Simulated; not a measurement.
# LiC+ (singlet): correlated methods under varied settings at distance C1–Li2 = 7.708 Å

What do other methods and options give for LiC+ (singlet) at this geometry, and how long do they take?

The runs use an electronic-structure code, Gaussian basis; the settings change from run to run.

43 further runs of the same task are left out: 19 for a known fault of the program, 12 that didn't finish, 12 set aside as unsound or not needed. Runs told in other sessions of the task aren't counted.

### 1 The geometry

The geometry derives from a PBE0/def2-TZVP stationary point (not a proven minimum). One bond is set to the value named and the two fragments are kept rigid.

2 atoms, charge 1, spin multiplicity 1.

Atoms are counted from 1 here; the program's logs count them from 0.

No contacts short enough for the rule that draws bonds.

### 2 FCI/6-31G*

Contents of in.yaml:

```yaml
crystal:
  periodic: [false, false, false]
  atoms:
    - {symbol: C, position_ang: [0.000000, 0.000000, 0.000000]}
    - {symbol: Li, position_ang: [0.000000, 0.000000, 7.708000]}
basis:
  gaussian: {orbitals: "6-31G*"}
total_charge: 1
correlation: {method: fci, electrons: outside_noble_gas}
```

On the command line:

```sh
dft run in.yaml --threads 1 --pin off --events-out ev --progress --plain --max-ram 2393MiB
```

The program printed:

```text
Functional definition: HF
  name "HF"
  cite "Fock, Z. Phys. 61, 126 (1930) doi:10.1007/BF01340294"
  parent pbe
  exchange = exact_x
  correlation = 0
440 factors; integrals over basis functions are off by at most 1.9e-7 eV
mean field evaluation 1: about -1219.4149 eV, gradient 1.1e1 eV
mean field evaluation 2: about -1219.4121 eV, gradient 1.1e1 eV
mean field evaluation 4: about -1219.7544 eV, gradient 2.3e-1 eV
mean field evaluation 8: about -1219.7540 eV, gradient 3.4e-7 eV
mean field evaluation 16: about -1219.7149 eV, gradient 4.1e-4 eV
mean field evaluation 32: about -1219.7367 eV, gradient 2.4e-1 eV
mean field evaluation 64: about -1219.7540 eV, gradient 1.2e-6 eV
mean field -1219.75397270 eV, -44.8251317179 hartree, gradient 1.2e-6 eV, S^2 0.000000; 7 other end points of the search recorded, 0 dependent functions left out; unrestricted orbitals would lower it
determinant -1219.75397270 eV, -44.8251317179 hartree, with singles and doubles -1222.43489840 eV, -44.9236539199 hartree
determinant -1219.71485305 eV, -44.8236940973 hartree, with singles and doubles -1222.40125943 eV, -44.9224177106 hartree
determinant -1219.75397270 eV, -44.8251317179 hartree, with singles and doubles -1222.49117564 eV, -44.9257220704 hartree
determinant -1219.71485305 eV, -44.8236940973 hartree, with singles and doubles -1222.46199959 eV, -44.9246498704 hartree
unrestricted determinant -1221.55210508 eV, -44.8912118639 hartree, S^2 1.0078
2 core orbitals not correlated: weight in the atoms' cores, before any rotation towards them, 1.000 or more for the frozen orbitals, at most 0.000 for the correlated occupied ones
reference -1219.75397270 eV, -44.8251317179 hartree; 2, 2 occupied and 26, 26 virtual orbitals, 440 factors
state -1222.69759691 eV, -44.9333079121 hartree
Total energy: -1222.69759691 eV, -44.9333079121 hartree
```

Wall time 1.2 s (1 thread of Arm Neoverse V1, shared host).

From the report: 37,412 determinants, symmetry A1.

### 3 BCCD(T) on UHF/pcseg-2

Contents of in.yaml:

```yaml
crystal:
  periodic: [false, false, false]
  atoms:
    - {symbol: C, position_ang: [0.000000, 0.000000, 0.000000]}
    - {symbol: Li, position_ang: [0.000000, 0.000000, 7.708000]}
basis:
  gaussian: {orbitals: pcseg-2}
total_charge: 1
magnetization: {spin_polarized: true, initial_magnetization: 0}
correlation: {method: bccd_t, electrons: all}
```

Same command.

The program printed (excerpt; [...] marks lines left out):

```text
Functional definition: HF
  name "HF"
  cite "Fock, Z. Phys. 61, 126 (1930) doi:10.1007/BF01340294"
  parent pbe
[...]
334 factors; integrals over basis functions are off by at most 5.4e-4 eV
[...]
mean field -1221.82848876 eV, -44.9013687769 hartree, gradient 1.5e-10 eV, S^2 1.014127; 19 other end points of the search recorded, 0 dependent functions left out
determinant -1221.82848876 eV, -44.9013687769 hartree, with singles and doubles -1224.73152162 eV, -45.0080532666 hartree
determinant -1221.82846496 eV, -44.9013679020 hartree, with singles and doubles -1224.73259776 eV, -45.0080928139 hartree
determinant -1221.82844115 eV, -44.9013670272 hartree, with singles and doubles -1224.73193960 eV, -45.0080686271 hartree
determinant -1221.80729024 eV, -44.9005897456 hartree, with singles and doubles -1224.70797454 eV, -45.0071879276 hartree
determinant -1221.82848876 eV, -44.9013687769 hartree, with singles and doubles -1224.68231332 eV, -45.0062448948 hartree
determinant -1221.82846496 eV, -44.9013679020 hartree, with singles and doubles -1224.68228640 eV, -45.0062439057 hartree
determinant -1221.82844115 eV, -44.9013670272 hartree, with singles and doubles -1224.68225724 eV, -45.0062428343 hartree
determinant -1221.80729024 eV, -44.9005897456 hartree, with singles and doubles -1224.66261087 eV, -45.0055208432 hartree
reference -1221.82844115 eV, -44.9013670272 hartree; 4, 4 occupied and 41, 41 virtual orbitals, 334 factors
second order -2.03361839 eV of doubles, -0.00000000 eV of singles
cycle   1  -2.85362802 eV  change    1.9e-4 eV  update   1.4e-3
[...]
cycle  10  -2.86327158 eV  change   -1.1e-6 eV  update   1.7e-6
perturbative correction -0.19645449 eV, -0.0072195692 hartree
WARN: the results are in doubt because among natural orbitals full CI differs from the method by +1.030 eV
Total energy: -1224.88816721 eV, -45.0138098861 hartree
In doubt: among natural orbitals full CI differs from the method by +1.030 eV
```

It took 7.5 s on 1 thread of Arm Neoverse V1, shared host.

From the report: ⟨S²⟩ of the determinant 1.014 (pure singlet: 0.00); correlation -3.0597 eV; largest double amplitude 0.27. The determinant of BCCD(T) (⟨S²⟩ 1.01) is far from a pure spin state, so its energy mixes those of several spin states; that is harmless only where they are near-degenerate. The program marks this result as in doubt; its last lines say why.

### 4 BCCD on RHF/x2c-TZVPPall

Contents of in.yaml:

```yaml
crystal:
  periodic: [false, false, false]
  atoms:
    - {symbol: C, position_ang: [0.000000, 0.000000, 0.000000]}
    - {symbol: Li, position_ang: [0.000000, 0.000000, 7.708000]}
basis:
  gaussian: {orbitals: x2c-TZVPPall}
total_charge: 1
magnetization: {spin_polarized: false}
correlation: {method: bccd, electrons: valence}
accuracy: high
```

The command is unchanged.

The program printed (excerpt; [...] marks lines left out):

```text
Functional definition: HF
  name "HF"
  cite "Fock, Z. Phys. 61, 126 (1930) doi:10.1007/BF01340294"
  parent pbe
[...]
583 factors; integrals over basis functions are off by at most 7.5e-9 eV
[...]
mean field -1220.60445193 eV, -44.8563862532 hartree, gradient 3.4e-8 eV, S^2 0.000000; 9 other end points of the search recorded, 0 dependent functions left out; unrestricted orbitals would lower it
determinant -1220.60445193 eV, -44.8563862532 hartree, with singles and doubles -1224.82194479 eV, -45.0113762568 hartree
determinant -1220.56001206 eV, -44.8547531180 hartree, with singles and doubles -1224.78427340 eV, -45.0099918589 hartree
determinant -1220.60445193 eV, -44.8563862532 hartree, with singles and doubles -1224.78073425 eV, -45.0098617974 hartree
determinant -1220.56001206 eV, -44.8547531180 hartree, with singles and doubles -1224.74675013 eV, -45.0086129043 hartree
unrestricted determinant -1222.40181864 eV, -44.9224382612 hartree, S^2 1.0168
1 core orbitals not correlated: weight in the atoms' cores, before any rotation towards them, 1.000 or more for the frozen orbitals, at most 0.000 for the correlated occupied ones
reference -1220.60445193 eV, -44.8563862532 hartree; 3, 3 occupied and 46, 46 virtual orbitals, 583 factors
second order -3.10592252 eV of doubles, -0.00000000 eV of singles
cycle   1  -4.17574714 eV  change    5.4e-4 eV  update   2.0e-3
[...]
cycle  38  -4.17543404 eV  change   1.9e-10 eV  update  1.3e-10
Total energy: -1224.77988598 eV, -45.0098306240 hartree
Relativity: scalar
```

It took 2 s on 1 thread of Arm Neoverse V1, shared host.

From the report: correlation -4.1754 eV; largest double amplitude 0.27.

### 5 CCSD(T) on RHF/cc-pVTZ-DK

Contents of in.yaml:

```yaml
crystal:
  periodic: [false, false, false]
  atoms:
    - {symbol: C, position_ang: [0.000000, 0.000000, 0.000000]}
    - {symbol: Li, position_ang: [0.000000, 0.000000, 7.708000]}
basis:
  gaussian: {orbitals: cc-pVTZ-DK}
total_charge: 1
magnetization: {spin_polarized: false}
correlation: {method: ccsd_t, electrons: outside_noble_gas}
output: {forces: true}
```

The command is unchanged.

The program printed (excerpt; [...] marks lines left out):

```text
Functional definition: HF
  name "HF"
  cite "Fock, Z. Phys. 61, 126 (1930) doi:10.1007/BF01340294"
  parent pbe
[...]
350 factors; integrals over basis functions are off by at most 5.6e-4 eV
[...]
mean field -1220.57805854 eV, -44.8554163139 hartree, gradient 3.6e-6 eV, S^2 0.000000; 5 other end points of the search recorded, 0 dependent functions left out; unrestricted orbitals would lower it
[...]
determinant -1220.57805854 eV, -44.8554163139 hartree, with singles and doubles -1223.85697108 eV, -44.9759141270 hartree
determinant -1220.53312864 eV, -44.8537651705 hartree, with singles and doubles -1223.81852502 eV, -44.9745012605 hartree
determinant -1220.57805854 eV, -44.8554163139 hartree, with singles and doubles -1223.83689651 eV, -44.9751764003 hartree
determinant -1220.53312864 eV, -44.8537651705 hartree, with singles and doubles -1223.80255634 eV, -44.9739144223 hartree
unrestricted determinant -1222.38022743 eV, -44.9216447989 hartree, S^2 1.0169
2 core orbitals not correlated: weight in the atoms' cores, before any rotation towards them, 1.000 or more for the frozen orbitals, at most 0.000 for the correlated occupied ones
reference -1220.57805854 eV, -44.8554163139 hartree; 2, 2 occupied and 56, 56 virtual orbitals, 350 factors
second order -2.31111154 eV of doubles, -0.00000000 eV of singles
cycle   1  -3.25883404 eV  change    3.9e-6 eV  update   7.0e-6
[...]
cycle  12  -3.25878908 eV  change   -2.3e-8 eV  update   1.7e-8
perturbative correction -0.13283038 eV, -0.0048814266 hartree
[...]
Total energy: -1223.96967801 eV, -44.9800560304 hartree
Relativity: scalar
Atom 0 at     0.000000     0.000000     0.000000 Å, force     0.000000    -0.000000     0.010459 eV/Å
Atom 1 at     0.000000     0.000000     7.708000 Å, force    -0.000000     0.000000    -0.010459 eV/Å
Dipole moment:     0.000000    -0.000000     5.115116 e Å
```

It took 2.9 s on 1 thread of Arm Neoverse V1, shared host.

From the report: correlation -3.3916 eV; T1 0.008; largest double amplitude 0.27.

### 6 BCCD on RHF/6-31G*

Contents of in.yaml:

```yaml
crystal:
  periodic: [false, false, false]
  atoms:
    - {symbol: C, position_ang: [0.000000, 0.000000, 0.000000]}
    - {symbol: Li, position_ang: [0.000000, 0.000000, 7.708000]}
basis:
  gaussian: {orbitals: "6-31G*", fitting: {mean_field: def2-universal-jkfit}}
total_charge: 1
magnetization: {spin_polarized: false}
correlation: {method: bccd, electrons: outside_noble_gas}
accuracy: high
scf: {lower_state_search: off}
```

The command is unchanged.

The program printed (excerpt; [...] marks lines left out):

```text
Functional definition: HF
  name "HF"
  cite "Fock, Z. Phys. 61, 126 (1930) doi:10.1007/BF01340294"
  parent pbe
[...]
126 factors; integrals over basis functions are off by at most 3.0e-1 eV
[...]
mean field -1219.75397165 eV, -44.8251316793 hartree, gradient 2.9e-8 eV, S^2 0.000000; 0 other end points of the search recorded, 0 dependent functions left out
2 core orbitals not correlated: weight in the atoms' cores, before any rotation towards them, 1.000 or more for the frozen orbitals, at most 0.000 for the correlated occupied ones
reference -1219.75397165 eV, -44.8251316793 hartree; 2, 2 occupied and 26, 26 virtual orbitals, 126 factors
second order -1.79149656 eV of doubles, -0.00000000 eV of singles
cycle   1  -2.25002601 eV  change   -4.6e-1 eV  update   6.1e-2
[...]
cycle  37  -2.73673904 eV  change   1.5e-10 eV  update  1.3e-10
Total energy: -1222.49071069 eV, -44.9257049839 hartree
Checks for a lower state left out: stability, starts, cluster_reference, orbital_swaps, neighbouring_geometries, increment
```

It took 0.21 s on 1 thread of Arm Neoverse V1, shared host.

From the report: correlation -2.7367 eV; largest double amplitude 0.32.

### 7 CCSDT(Q) on RHF/def2-SVP

Contents of in.yaml:

```yaml
crystal:
  periodic: [false, false, false]
  atoms:
    - {symbol: C, position_ang: [0.000000, 0.000000, 0.000000]}
    - {symbol: Li, position_ang: [0.000000, 0.000000, 7.708000]}
basis:
  gaussian: {orbitals: def2-SVP}
total_charge: 1
magnetization: {spin_polarized: false}
hamiltonian: {pseudopotentials: {relativity: none}}
correlation: {method: ccsdt_q, electrons: all, diis_vectors: 1}
```

Same command.

The program printed (excerpt; [...] marks lines left out):

```text
Functional definition: HF
  name "HF"
  cite "Fock, Z. Phys. 61, 126 (1930) doi:10.1007/BF01340294"
  parent pbe
[...]
408 factors; integrals over basis functions are off by at most 3.0e-8 eV
[...]
mean field -1218.74953009 eV, -44.7882191327 hartree, gradient 2.4e-6 eV, S^2 0.000000; 8 other end points of the search recorded, 0 dependent functions left out; unrestricted orbitals would lower it
determinant -1218.74953009 eV, -44.7882191327 hartree, with singles and doubles -1221.45985716 eV, -44.8878218155 hartree
determinant -1218.70879663 eV, -44.7867222056 hartree, with singles and doubles -1221.42439204 eV, -44.8865184962 hartree
determinant -1218.74953009 eV, -44.7882191327 hartree, with singles and doubles -1221.51819612 eV, -44.8899657325 hartree
determinant -1218.70879663 eV, -44.7867222056 hartree, with singles and doubles -1221.48734874 eV, -44.8888321123 hartree
[...]
unrestricted determinant -1220.50980522 eV, -44.8529080507 hartree, S^2 1.0077
reference -1218.74953009 eV, -44.7882191327 hartree; 4, 4 occupied and 19, 19 virtual orbitals, 408 factors
second order -1.83892315 eV of doubles, -0.00000000 eV of singles
cycle   1  -2.29420841 eV  change   -4.6e-1 eV  update   6.3e-2
[...]
cycle  29  -2.87171787 eV  change   -2.6e-8 eV  update   1.0e-7
perturbative correction -0.04703231 eV, -0.0017284056 hartree
Total energy: -1221.66828027 eV, -44.8954812234 hartree
```

Wall time 3.7 s (1 thread of Arm Neoverse V1, shared host).

From the report: correlation -2.9188 eV; T1 0.005; largest double amplitude 0.37.

### 8 BCCD(T) on UHF/6-31G

Contents of in.yaml:

```yaml
crystal:
  periodic: [false, false, false]
  atoms:
    - {symbol: C, position_ang: [0.000000, 0.000000, 0.000000]}
    - {symbol: Li, position_ang: [0.000000, 0.000000, 7.708000]}
basis:
  gaussian: {orbitals: 6-31G, fitting: {mean_field: def2-universal-jkfit}}
total_charge: 1
magnetization: {spin_polarized: true, initial_magnetization: 0}
correlation: {method: bccd_t, electrons: all}
scf: {lower_state_search: off}
output: {forces: true}
```

Launched as before.

The program printed (excerpt; [...] marks lines left out):

```text
Functional definition: HF
  name "HF"
  cite "Fock, Z. Phys. 61, 126 (1930) doi:10.1007/BF01340294"
  parent pbe
[...]
126 factors; integrals over basis functions are off by at most 7.6e-2 eV
[...]
mean field -1221.32387309 eV, -44.8828244931 hartree, gradient 2.9e-10 eV, S^2 0.999965; 2 other end points of the search recorded, 0 dependent functions left out
reference -1221.32387309 eV, -44.8828244931 hartree; 4, 4 occupied and 14, 14 virtual orbitals, 126 factors
second order -0.72218852 eV of doubles, -0.00000000 eV of singles
cycle   1  -0.96906356 eV  change   -2.5e-1 eV  update   4.9e-2
[...]
cycle  14  -1.72371979 eV  change   -2.9e-9 eV  update  6.3e-10
perturbative correction -0.15091810 eV, -0.0055461377 hartree
WARN: these amplitudes may be one of several solutions (largest doubles amplitude 0.77, level shift 0.00 eV)
[...]
Total energy: -1223.19851098 eV, -44.9517161648 hartree
Atom 0 at     0.000000     0.000000     0.000000 Å, force    -0.000000    -0.000000     0.004485 eV/Å
Atom 1 at     0.000000     0.000000     7.708000 Å, force     0.000000    -0.000000    -0.004485 eV/Å
Dipole moment:     0.000000     0.000000     5.120778 e Å
Checks for a lower state left out: starts, cluster_reference, orbital_swaps, neighbouring_geometries, increment
```

Wall time 1.1 s (1 thread of Arm Neoverse V1, shared host).

From the report: ⟨S²⟩ of the determinant 1.000 (pure singlet: 0.00); correlation -1.8746 eV; largest double amplitude 0.77. The determinant of BCCD(T) (⟨S²⟩ 1.00) is far from a pure spin state, so its energy mixes those of several spin states; that is harmless only where they are near-degenerate. The report flags that the cluster equations may have other roots.

### 9 CCSDT(Q) on RHF/STO-3G

Contents of in.yaml:

```yaml
crystal:
  periodic: [false, false, false]
  atoms:
    - {symbol: C, position_ang: [0.000000, 0.000000, 0.000000]}
    - {symbol: Li, position_ang: [0.000000, 0.000000, 7.708000]}
basis:
  gaussian: {orbitals: STO-3G}
total_charge: 1
magnetization: {spin_polarized: false}
correlation: {method: ccsdt_q, electrons: outside_noble_gas}
```

Launched as before.

The program printed (excerpt; [...] marks lines left out):

```text
Functional definition: HF
  name "HF"
  cite "Fock, Z. Phys. 61, 126 (1930) doi:10.1007/BF01340294"
  parent pbe
[...]
127 factors; integrals over basis functions are off by at most 2.3e-7 eV
[...]
mean field -1203.44242990 eV, -44.2256935763 hartree, gradient 1.2e-6 eV, S^2 0.000000; 7 other end points of the search recorded, 0 dependent functions left out; unrestricted orbitals would lower it
[...]
determinant -1203.44242990 eV, -44.2256935763 hartree, with singles and doubles -1204.91920974 eV, -44.2799642343 hartree
determinant -1203.41687028 eV, -44.2247542774 hartree, with singles and doubles -1204.54225944 eV, -44.2661115663 hartree
determinant -1203.44242990 eV, -44.2256935763 hartree, with singles and doubles -1204.84000629 eV, -44.2770535612 hartree
determinant -1203.41687028 eV, -44.2247542774 hartree, with singles and doubles -1204.82184280 eV, -44.2763860653 hartree
unrestricted determinant -1205.40377563 eV, -44.2977717025 hartree, S^2 1.0000
2 core orbitals not correlated: weight in the atoms' cores, before any rotation towards them, 1.000 or more for the frozen orbitals, at most 0.000 for the correlated occupied ones
reference -1203.44242990 eV, -44.2256935763 hartree; 2, 2 occupied and 6, 6 virtual orbitals, 127 factors
second order -0.60823146 eV of doubles, -0.00000000 eV of singles
cycle   1  -0.90246711 eV  change   -2.9e-1 eV  update   6.0e-2
[...]
cycle  32  -1.39757791 eV  change   -7.9e-8 eV  update   2.9e-7
perturbative correction -0.04633594 eV, -0.0017028144 hartree
WARN: the results are in doubt because among natural orbitals full CI differs from the method by -0.085 eV
WARN: the method's energy lies above the unrestricted determinant's, so it is not that of the lowest state
Total energy: -1204.88634375 eV, -44.2787564315 hartree
In doubt: among natural orbitals full CI differs from the method by -0.085 eV
```

It took 0.3 s on 1 thread of Arm Neoverse V1, shared host.

From the report: correlation -1.4439 eV; T1 0.000; largest double amplitude 0.38. The program marks this result as in doubt; its last lines say why.

### 10 MP2 on RHF/pcseg-2

Contents of in.yaml:

```yaml
crystal:
  periodic: [false, false, false]
  atoms:
    - {symbol: C, position_ang: [0.000000, 0.000000, 0.000000]}
    - {symbol: Li, position_ang: [0.000000, 0.000000, 7.708000]}
basis:
  gaussian: {orbitals: pcseg-2}
total_charge: 1
magnetization: {spin_polarized: false}
correlation: {method: mp2, electrons: outside_noble_gas}
accuracy: high
```

Launched as before.

The program printed (excerpt; [...] marks lines left out):

```text
Functional definition: HF
  name "HF"
  cite "Fock, Z. Phys. 61, 126 (1930) doi:10.1007/BF01340294"
  parent pbe
[...]
572 factors; integrals over basis functions are off by at most 3.8e-9 eV
[...]
mean field -1220.05488185 eV, -44.8361899249 hartree, gradient 2.0e-8 eV, S^2 0.000000; 7 other end points of the search recorded, 0 dependent functions left out; unrestricted orbitals would lower it
unrestricted determinant -1221.82849002 eV, -44.9013688232 hartree, S^2 1.0141
2 core orbitals not correlated: weight in the atoms' cores, before any rotation towards them, 1.000 or more for the frozen orbitals, at most 0.000 for the correlated occupied ones
reference -1220.05488185 eV, -44.8361899249 hartree; 2, 2 occupied and 41, 41 virtual orbitals, 572 factors
second order -2.22446987 eV of doubles, -0.00000000 eV of singles
Total energy: -1222.27935172 eV, -44.9179376849 hartree
```

Run time: 0.45 s. Hardware: 1 thread of Arm Neoverse V1, shared host.

### 11 The runs in one table

 † marks a result that the program doubts.

| level | correlated | functions | energy (eV) | time |
| --- | --- | --- | --- | --- |
| FCI/6-31G* | outside noble gas | 30 | -1222.6976 | 1.2 s |
| BCCD(T) on UHF/pcseg-2 † | all | 45 | -1224.8882 | 7.5 s |
| BCCD on RHF/x2c-TZVPPall | valence | 50 | -1224.7799 | 2 s |
| CCSD(T) on RHF/cc-pVTZ-DK | outside noble gas | 60 | -1223.9697 | 2.9 s |
| BCCD on RHF/6-31G* | outside noble gas | 30 | -1222.4907 | 0.21 s |
| CCSDT(Q) on RHF/def2-SVP | all | 23 | -1221.6683 | 3.7 s |
| BCCD(T) on UHF/6-31G † | all | 18 | -1223.1985 | 1.1 s |
| CCSDT(Q) on RHF/STO-3G † | outside noble gas | 10 | -1204.8863 | 0.3 s |
| MP2 on RHF/pcseg-2 | outside noble gas | 45 | -1222.2794 | 0.45 s |

### 12 Results

| quantity | value |
| --- | --- |
| runs | 9 |
| quickest | BCCD on RHF/6-31G*, 0.21 s |
| slowest | BCCD(T) on UHF/pcseg-2 †, 7.5 s |

Total energies in different bases, with other cores or another treatment of relativity can't be set against each other. BCCD(T) on UHF/pcseg-2 † took 36 times as long as BCCD on RHF/6-31G*; the jobs differ in more than the method.
